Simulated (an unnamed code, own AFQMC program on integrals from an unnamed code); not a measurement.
# AlBH (doublet): AFQMC on the coupled-cluster ladder at angle B1–Al2–H3 = 125.0°, 6-31G

Aim: compute AlBH (doublet) with auxiliary-field quantum Monte Carlo on the same integrals as coupled cluster, and set the energies side by side.

Program: unnamed code, Gaussian basis, and an in-house AFQMC program on its integrals; all values are calculated. Level of theory: 6-31G, frozen cores. These are calculated values, not measurements.

The runs, in order: Full CI; PBE (unrestricted); r2SCAN (unrestricted); PBE0 (unrestricted); B3LYP (unrestricted); wB97M-V (unrestricted); B2PLYP (unrestricted); CCSD(T) on ROHF; Full CI; Full CI (quartet); CCSDT(Q) on ROHF; CCSDTQ on ROHF; Phaseless AFQMC, CISD trial on ROHF; Phaseless AFQMC, single-determinant trial on ROHF; Phaseless AFQMC, first-order trial on ROHF; Phaseless AFQMC, CID trial on ROHF; CCSD(T) on UHF; Full CI; CCSDT(Q) on UHF; CCSDTQ on UHF; Phaseless AFQMC, CISD trial on UHF; Phaseless AFQMC, single-determinant trial on UHF; Free-projection AFQMC, CISD trial on UHF; Phaseless AFQMC, first-order trial on UHF.

8 further runs of the same task are left out: 8 that didn't finish.

## (1) The system

The geometry derives from a PBE0/def2-TZVP stationary point (not a proven minimum). One angle is set to the value named; bond lengths are kept.

3 atoms, charge 0, spin multiplicity 2.

Atoms are counted from 1 here; the program's logs count them from 0.

Bond lengths: B1–Al2 2.077 Å, Al2–H3 1.601 Å. Angles: B1–Al2–H3 125.0°.

As a file:

```xyz
3

B     0.0000   -0.1388    1.5159
Al    0.0000    0.0968   -0.5473
H     0.0000   -1.1027   -1.6081
```

## (2) Full CI

in.yaml

```yaml
crystal:
  periodic: [false, false, false]
  atoms:
    - {symbol: B, position_ang: [0.000000, -0.138799, 1.515922]}
    - {symbol: Al, position_ang: [0.000000, 0.096806, -0.547327]}
    - {symbol: H, position_ang: [0.000000, -1.102664, -1.608146]}
basis:
  gaussian: {orbitals: 6-31G}
magnetization: {spin_polarized: false, initial_magnetization: 1}
correlation: {method: fci, electrons: outside_noble_gas}
```

Launch:

```console
> dft run in.yaml --threads 1 --pin off --events-out ev --progress --plain --max-ram 15360MiB --backend cuda --devices 0, --max-vram 18GiB
```

The program printed, shortened:

```text
Functional definition: HF
  name "HF"
  cite "Fock, Z. Phys. 61, 126 (1930) doi:10.1007/BF01340294"
  parent pbe
[...]
510 factors; integrals over basis functions are off by at most 1.5e-7 eV
[...]
mean field -7263.99326060 eV, -266.9468286156 hartree, gradient 1.4e-6 eV, S^2 0.750000; 12 other end points of the search recorded, 0 dependent functions left out
[...]
determinant -7263.99326060 eV, -266.9468286156 hartree, with singles and doubles -7266.90424081 eV, -267.0538051652 hartree
determinant -7263.70495234 eV, -266.9362334825 hartree, with singles and doubles -7266.98626409 eV, -267.0568194650 hartree
[...]
determinant -7263.70495234 eV, -266.9362334825 hartree, with singles and doubles -7267.00365675 eV, -267.0574586334 hartree
unrestricted determinant -7264.94893930 eV, -266.9819491600 hartree, S^2 1.6629
6 core orbitals not correlated: weight in the atoms' cores, before any rotation towards them, 1.000 or more for the frozen orbitals, at most 0.000 for the correlated occupied ones
reference -7263.99326060 eV, -266.9468286156 hartree; 4, 3 occupied and 14, 15 virtual orbitals, 510 factors
state -7267.21241287 eV, -267.0651302795 hartree
6 core orbitals not correlated: weight in the atoms' cores, before any rotation towards them, 1.000 or more for the frozen orbitals, at most 0.000 for the correlated occupied ones
state -7267.21246742 eV, -267.0651322841 hartree
Total energy: -7267.21246742 eV, -267.0651322841 hartree
```

Wall time 26 s (1 × NVIDIA H100 80GB HBM3 with 1 thread of AMD EPYC 7R13 (Zen 3), shared host); peak host memory 1.5 GiB.

From the report: 1,247,040 determinants, symmetry A''.

## (3) PBE (unrestricted)

in.yaml: that of step 2 with these lines changed.

```diff
@@ -8,3 +8,4 @@
   gaussian: {orbitals: 6-31G}
-magnetization: {spin_polarized: false, initial_magnetization: 1}
-correlation: {method: fci, electrons: outside_noble_gas}
+magnetization: {spin_polarized: true, initial_magnetization: 1}
+hamiltonian: {xc: {name: PBE}}
+output: {orbitals: {seedname: orbitals}}
```

Launch:

```console
> dft run in.yaml --threads 1 --pin off --events-out ev --progress --plain --max-ram 5120MiB --backend cpu
```

The program printed, shortened:

```text
Functional definition: PBE
  name "PBE"
  cite "Perdew, Burke & Ernzerhof, Phys. Rev. Lett. 77, 3865 (1996) doi:10.1103/PhysRevLett.77.3865"
  parent pbe
[...]
296 factors; integrals over basis functions are off by at most 1.5e-4 eV
[...]
mean field -7278.10382265 eV, -267.4653822066 hartree, gradient 7.2e-7 eV, S^2 1.306331; 15 other end points of the search recorded, 0 dependent functions left out
reference -7278.10385852 eV, -267.4653835245 hartree; 10, 9 occupied and 14, 15 virtual orbitals, 296 factors
Total energy: -7278.10385852 eV, -267.4653835245 hartree
```

Wall time 2.8 s (1 thread of AMD EPYC 7R13 (Zen 3), shared host); peak memory 1.5 GiB.

From the report: ⟨S²⟩ of the determinant 1.306 (pure doublet: 0.75). The determinant is far from a pure spin state, so its energy mixes those of several spin states (harmless only where they are near-degenerate, as at dissociation).

## (4) r2SCAN (unrestricted)

in.yaml: that of step 3 with these lines changed.

```diff
@@ -9,3 +9,2 @@
 magnetization: {spin_polarized: true, initial_magnetization: 1}
-hamiltonian: {xc: {name: PBE}}
-output: {orbitals: {seedname: orbitals}}
+hamiltonian: {xc: {name: r2SCAN}}
```

Launched as before.

The program printed, shortened:

```text
Functional definition: r2SCAN
  name "r2SCAN"
  cite "Furness, Kaplan, Ning, Perdew & Sun, J. Phys. Chem. Lett. 11, 8208 (2020) doi:10.1021/acs.jpclett.0c02405"
  cite "Furness, Kaplan, Ning, Perdew & Sun, J. Phys. Chem. Lett. 11, 9248 (2020) doi:10.1021/acs.jpclett.0c03077"
  parent r2scan
[...]
296 factors; integrals over basis functions are off by at most 1.5e-4 eV
[...]
mean field -7281.81486942 eV, -267.6017606597 hartree, gradient 4.4e-6 eV, S^2 1.498189; 13 other end points of the search recorded, 0 dependent functions left out
reference -7281.81488423 eV, -267.6017612041 hartree; 10, 9 occupied and 14, 15 virtual orbitals, 296 factors
Total energy: -7281.81488423 eV, -267.6017612041 hartree
```

It took 5 s on 1 thread of AMD EPYC 7R13 (Zen 3), shared host; peak memory 1.5 GiB.

From the report: ⟨S²⟩ of the determinant 1.498 (pure doublet: 0.75). The determinant is far from a pure spin state, so its energy mixes those of several spin states (harmless only where they are near-degenerate, as at dissociation).

## (5) PBE0 (unrestricted)

in.yaml: that of step 4 with these lines changed.

```diff
@@ -9,2 +9,3 @@
 magnetization: {spin_polarized: true, initial_magnetization: 1}
-hamiltonian: {xc: {name: r2SCAN}}
+hamiltonian: {xc: {name: PBE0}}
+output: {orbitals: {seedname: orbitals}}
```

The command is unchanged.

The program printed, shortened:

```text
Functional definition: PBE0
  name "PBE0"
  cite "Adamo & Barone, J. Chem. Phys. 110, 6158 (1999) doi:10.1063/1.478522"
  cite "Perdew, Burke & Ernzerhof, Phys. Rev. Lett. 77, 3865 (1996) doi:10.1103/PhysRevLett.77.3865"
  parent pbe
[...]
296 factors; integrals over basis functions are off by at most 1.5e-4 eV
[...]
mean field -7278.79473721 eV, -267.4907728481 hartree, gradient 8.9e-6 eV, S^2 1.445326; 7 other end points of the search recorded, 0 dependent functions left out
reference -7278.79476436 eV, -267.4907738459 hartree; 10, 9 occupied and 14, 15 virtual orbitals, 296 factors
Total energy: -7278.79476436 eV, -267.4907738459 hartree
```

Wall time 1.9 s (1 thread of AMD EPYC 7R13 (Zen 3), shared host); peak memory 1.5 GiB.

From the report: ⟨S²⟩ of the determinant 1.445 (pure doublet: 0.75). The determinant is far from a pure spin state, so its energy mixes those of several spin states (harmless only where they are near-degenerate, as at dissociation).

## (6) B3LYP (unrestricted)

in.yaml: that of step 5 with these lines changed.

```diff
@@ -9,3 +9,2 @@
 magnetization: {spin_polarized: true, initial_magnetization: 1}
-hamiltonian: {xc: {name: PBE0}}
-output: {orbitals: {seedname: orbitals}}
+hamiltonian: {xc: {name: B3LYP}}
```

Launched as before.

The program printed, shortened:

```text
Functional definition: B3LYP
  name "B3LYP"
  cite "Stephens, Devlin, Chabalowski & Frisch, J. Phys. Chem. 98, 11623 (1994) doi:10.1021/j100096a001"
  cite "Becke, Phys. Rev. A 38, 3098 (1988) doi:10.1103/PhysRevA.38.3098"
  cite "Lee, Yang & Parr, Phys. Rev. B 37, 785 (1988) doi:10.1103/PhysRevB.37.785"
  cite "Vosko, Wilk & Nusair, Can. J. Phys. 58, 1200 (1980) doi:10.1139/p80-159"
[...]
296 factors; integrals over basis functions are off by at most 1.5e-4 eV
[...]
mean field -7283.63609681 eV, -267.6686895320 hartree, gradient 3.3e-6 eV, S^2 1.325060; 12 other end points of the search recorded, 0 dependent functions left out
reference -7283.63629898 eV, -267.6686969613 hartree; 10, 9 occupied and 14, 15 virtual orbitals, 296 factors
Total energy: -7283.63629898 eV, -267.6686969613 hartree
```

Wall time 2.7 s (1 thread of AMD EPYC 7R13 (Zen 3), shared host); peak memory 1.5 GiB.

From the report: ⟨S²⟩ of the determinant 1.325 (pure doublet: 0.75). The determinant is far from a pure spin state, so its energy mixes those of several spin states (harmless only where they are near-degenerate, as at dissociation).

## (7) wB97M-V (unrestricted)

in.yaml: that of step 6 with these lines changed.

```diff
@@ -9,2 +9,3 @@
 magnetization: {spin_polarized: true, initial_magnetization: 1}
-hamiltonian: {xc: {name: B3LYP}}
+hamiltonian: {xc: {name: wB97M-V}}
+output: {orbitals: {seedname: orbitals}}
```

Launched as before.

The program printed, shortened:

```text
Functional definition: wB97M-V
  name "wB97M-V"
  cite "Mardirossian & Head-Gordon, J. Chem. Phys. 144, 214110 (2016) doi:10.1063/1.4952647"
  cite "Becke, J. Chem. Phys. 107, 8554 (1997) doi:10.1063/1.475007"
  cite "Vydrov & Van Voorhis, J. Chem. Phys. 133, 244103 (2010) doi:10.1063/1.3521275"
  # Of w^i u^j: cxij and so on, Table III.
[...]
  gx(w, u) = 1 - cx + cx01*u + cx10*w
[...]
296 factors; integrals over basis functions are off by at most 1.5e-4 eV
121 factors; integrals over basis functions are off by at most 6.9e-6 eV
[...]
mean field -7281.84152915 eV, -267.6027403868 hartree, gradient 3.8e-6 eV, S^2 1.290751; 7 other end points of the search recorded, 0 dependent functions left out
reference -7281.84156757 eV, -267.6027417989 hartree; 10, 9 occupied and 14, 15 virtual orbitals, 296 factors
Total energy: -7281.84156757 eV, -267.6027417989 hartree
```

Wall time 5.5 s (1 thread of AMD EPYC 7R13 (Zen 3), shared host); peak memory 1.5 GiB.

From the report: ⟨S²⟩ of the determinant 1.291 (pure doublet: 0.75). The determinant is far from a pure spin state, so its energy mixes those of several spin states (harmless only where they are near-degenerate, as at dissociation).

## (8) B2PLYP (unrestricted)

in.yaml: that of step 7 with these lines changed.

```diff
@@ -9,3 +9,3 @@
 magnetization: {spin_polarized: true, initial_magnetization: 1}
-hamiltonian: {xc: {name: wB97M-V}}
-output: {orbitals: {seedname: orbitals}}
+hamiltonian: {xc: {name: B2PLYP}}
+correlation: {electrons: outside_noble_gas}
```

Same command.

The program printed, shortened:

```text
Functional definition: B2PLYP
  name "B2PLYP"
  cite "Grimme, J. Chem. Phys. 124, 034108 (2006) doi:10.1063/1.2148954"
  cite "Becke, Phys. Rev. A 38, 3098 (1988) doi:10.1103/PhysRevA.38.3098"
  cite "Lee, Yang & Parr, Phys. Rev. B 37, 785 (1988) doi:10.1103/PhysRevB.37.785"
[...]
296 factors; integrals over basis functions are off by at most 1.5e-4 eV
[...]
mean field -7277.75005539 eV, -267.4523814994 hartree, gradient 3.1e-6 eV, S^2 1.524883; 9 other end points of the search recorded, 0 dependent functions left out
6 core orbitals not correlated: weight in the atoms' cores, before any rotation towards them, 1.000 or more for the frozen orbitals, at most 0.000 for the correlated occupied ones
reference -7277.75018303 eV, -267.4523861902 hartree; 4, 3 occupied and 14, 15 virtual orbitals, 296 factors
second order -2.03175219 eV of doubles, -0.00000000 eV of singles
Total energy: -7278.29875612 eV, -267.4725458795 hartree
```

It took 2.3 s on 1 thread of AMD EPYC 7R13 (Zen 3), shared host; peak memory 1.5 GiB.

From the report: ⟨S²⟩ of the determinant 1.525 (pure doublet: 0.75). The determinant is far from a pure spin state, so its energy mixes those of several spin states (harmless only where they are near-degenerate, as at dissociation).

## (9) CCSD(T) on ROHF

in.yaml: that of step 8 with these lines changed.

```diff
@@ -8,4 +8,3 @@
   gaussian: {orbitals: 6-31G}
-magnetization: {spin_polarized: true, initial_magnetization: 1}
-hamiltonian: {xc: {name: B2PLYP}}
-correlation: {electrons: outside_noble_gas}
+magnetization: {spin_polarized: false, initial_magnetization: 1}
+correlation: {method: ccsd_t, electrons: outside_noble_gas, hamiltonian_folder: ham}
```

Launch:

```console
> dft run in.yaml --threads 1 --pin off --events-out ev --progress --plain --max-ram 15360MiB --backend cuda --devices 0, --max-vram 18GiB
```

The program printed, shortened:

```text
Functional definition: HF
  name "HF"
  cite "Fock, Z. Phys. 61, 126 (1930) doi:10.1007/BF01340294"
  parent pbe
[...]
296 factors; integrals over basis functions are off by at most 1.5e-4 eV
[...]
mean field -7263.99319738 eV, -266.9468262923 hartree, gradient 2.0e-6 eV, S^2 0.750000; 14 other end points of the search recorded, 0 dependent functions left out
[...]
6 core orbitals not correlated: weight in the atoms' cores, before any rotation towards them, 1.000 or more for the frozen orbitals, at most 0.000 for the correlated occupied ones
reference -7263.70488912 eV, -266.9362311591 hartree; 4, 3 occupied and 14, 15 virtual orbitals, 296 factors
second order -2.21561641 eV of doubles, -0.01076240 eV of singles
cycle   1  -3.29872488 eV  change   -2.4e-6 eV  update   4.4e-6
perturbative correction -0.15008415 eV, -0.0055154908 hartree
Total energy: -7267.15369815 eV, -267.0629725533 hartree
```

Wall time 27 s (1 × NVIDIA H100 80GB HBM3 with 1 thread of AMD EPYC 7R13 (Zen 3), shared host); peak host memory 1.5 GiB.

From the report: correlation -3.4488 eV; T1 0.098; largest double amplitude 0.23.

This run also writes the integrals to the folder ham.

## (10) Full CI

in.yaml

```yaml
hamiltonian:
  integrals:
    folder: ../ham
correlation: {method: fci}
```

The command is unchanged.

The program printed:

```text
Functional definition: HF
  name "HF"
  cite "Fock, Z. Phys. 61, 126 (1930) doi:10.1007/BF01340294"
  parent pbe
  exchange = exact_x
  correlation = 0
reference -7263.70488912 eV, -266.9362311591 hartree; 4, 3 occupied and 14, 15 virtual orbitals, 296 factors
state -7267.21241265 eV, -267.0651302714 hartree
Total energy: -7267.21241265 eV, -267.0651302714 hartree
```

Run time: 13 s. Hardware: 1 × NVIDIA H100 80GB HBM3 with 1 thread of AMD EPYC 7R13 (Zen 3), shared host; peak host memory 1.5 GiB.

From the report: 1,247,040 determinants.

## (11) Full CI (quartet)

in.yaml

```yaml
crystal:
  periodic: [false, false, false]
  atoms:
    - {symbol: B, position_ang: [0.000000, -0.138799, 1.515922]}
    - {symbol: Al, position_ang: [0.000000, 0.096806, -0.547327]}
    - {symbol: H, position_ang: [0.000000, -1.102664, -1.608146]}
basis:
  gaussian: {orbitals: 6-31G}
magnetization: {spin_polarized: false, initial_magnetization: 3}
correlation: {method: fci, electrons: outside_noble_gas}
```

Same command.

The program printed, shortened:

```text
Functional definition: HF
  name "HF"
  cite "Fock, Z. Phys. 61, 126 (1930) doi:10.1007/BF01340294"
  parent pbe
[...]
511 factors; integrals over basis functions are off by at most 1.5e-7 eV
[...]
mean field -7264.94735175 eV, -266.9818908187 hartree, gradient 2.0e-6 eV, S^2 3.750000; 6 other end points of the search recorded, 0 dependent functions left out
[...]
determinant -7264.12073294 eV, -266.9515131375 hartree, with singles and doubles -7265.79769210 eV, -267.0131402500 hartree
6 core orbitals not correlated: weight in the atoms' cores, before any rotation towards them, 1.000 or more for the frozen orbitals, at most 0.000 for the correlated occupied ones
reference -7264.94735175 eV, -266.9818908187 hartree; 5, 2 occupied and 13, 16 virtual orbitals, 511 factors
state -7267.16490452 eV, -267.0633843798 hartree
Total energy: -7267.16490452 eV, -267.0633843798 hartree
```

Run time: 10 s. Hardware: 1 × NVIDIA H100 80GB HBM3 with 1 thread of AMD EPYC 7R13 (Zen 3), shared host; peak host memory 1.5 GiB.

From the report: 658,896 determinants, symmetry A''.

## (12) CCSDT(Q) on ROHF

in.yaml: that of step 11 with these lines changed.

```diff
@@ -8,3 +8,3 @@
   gaussian: {orbitals: 6-31G}
-magnetization: {spin_polarized: false, initial_magnetization: 3}
-correlation: {method: fci, electrons: outside_noble_gas}
+magnetization: {spin_polarized: false, initial_magnetization: 1}
+correlation: {method: ccsdt_q, electrons: outside_noble_gas}
```

The command is unchanged.

The program printed, shortened:

```text
Functional definition: HF
  name "HF"
  cite "Fock, Z. Phys. 61, 126 (1930) doi:10.1007/BF01340294"
  parent pbe
[...]
510 factors; integrals over basis functions are off by at most 1.5e-7 eV
[...]
mean field -7263.99326060 eV, -266.9468286156 hartree, gradient 1.4e-6 eV, S^2 0.750000; 14 other end points of the search recorded, 0 dependent functions left out
[...]
reference -7263.70495234 eV, -266.9362334825 hartree; 4, 3 occupied and 14, 15 virtual orbitals, 510 factors
second order -2.21563920 eV of doubles, -0.01076226 eV of singles
cycle   1  -2.75854951 eV  change   -5.3e-1 eV  update   1.2e-1
[...]
cycle  39  -3.48993666 eV  change   -6.0e-8 eV  update   8.6e-7
perturbative correction -0.01417988 eV, -0.0005211010 hartree
Total energy: -7267.20906888 eV, -267.0650073903 hartree
```

Wall time 16 s (1 × NVIDIA H100 80GB HBM3 with 1 thread of AMD EPYC 7R13 (Zen 3), shared host); peak host memory 1.5 GiB.

From the report: correlation -3.5041 eV; T1 0.056; largest double amplitude 0.30.

## (13) CCSDTQ on ROHF

in.yaml: that of step 12 with these lines changed.

```diff
@@ -9,2 +9,2 @@
 magnetization: {spin_polarized: false, initial_magnetization: 1}
-correlation: {method: ccsdt_q, electrons: outside_noble_gas}
+correlation: {method: ccsdtq, electrons: outside_noble_gas}
```

The command is unchanged.

The program printed, shortened:

```text
Functional definition: HF
  name "HF"
  cite "Fock, Z. Phys. 61, 126 (1930) doi:10.1007/BF01340294"
  parent pbe
[...]
510 factors; integrals over basis functions are off by at most 1.5e-7 eV
[...]
mean field -7263.99326060 eV, -266.9468286156 hartree, gradient 1.4e-6 eV, S^2 0.750000; 14 other end points of the search recorded, 0 dependent functions left out
[...]
6 core orbitals not correlated: weight in the atoms' cores, before any rotation towards them, 1.000 or more for the frozen orbitals, at most 0.000 for the correlated occupied ones
reference -7263.70495234 eV, -266.9362334825 hartree; 4, 3 occupied and 14, 15 virtual orbitals, 510 factors
second order -2.21563920 eV of doubles, -0.01076226 eV of singles
cycle   1  -2.75855039 eV  change   -5.3e-1 eV  update   1.2e-1
[...]
cycle  43  -3.50651808 eV  change    5.4e-8 eV  update   6.8e-7
Total energy: -7267.21147042 eV, -267.0650956451 hartree
```

Run time: 19 s. Hardware: 1 × NVIDIA H100 80GB HBM3 with 1 thread of AMD EPYC 7R13 (Zen 3), shared host; peak host memory 1.5 GiB.

From the report: correlation -3.5065 eV; T1 0.053; largest double amplitude 0.30.

(Continued in part 2 of 3.)
